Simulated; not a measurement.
Results of BLYP (plane waves, PAW) for rock-salt BaSe.

Numerical settings: plane-wave cutoff 520 eV, 10×10×10 k mesh, Fermi–Dirac smearing 0.01 eV, scalar-relativistic PAW data made under PBE.

A third-order Birch–Murnaghan fit to the energies gives V0 = 38.876 Å³/atom, B0 = 32.3 GPa, B′ = 4.5.

| V (Å³/atom) | P (GPa) |
|---|---|
| 36.557 | … |
| 37.335 | 1.430 |
| 38.113 | 0.669 |
| 38.891 | -0.012 |
| 39.668 | … |
| 40.446 | … |
| 41.224 | … |

Question: Estimate the withheld pressures from this fit; the answers are the runs' own values.

Answer: 
- 36.557, P (GPa): 2.279
- 39.668, P (GPa): -0.623
- 40.446, P (GPa): -1.172
- 41.224, P (GPa): -1.663

The formula P = (3/2) B0 (x^(7/3) − x^(5/3)) [1 + (3/4)(B′ − 4)(x^(2/3) − 1)] with x = V0/V meets the computed pressures within 0.01 GPa when these rounded values are put in.

Measured, for comparison: equilibrium volume per atom 35.85 Å³/atom (room temperature, no zero-point or thermal correction; as tabulated in Lucero et al. (2012), arXiv:1111.4515). Computed (rounded) less measured: equilibrium volume per atom +8.5 %.

Spin–orbit coupling is not included.

The computed numbers hold no vibrational or temperature effects.

Computing time: very roughly 50 core-seconds.
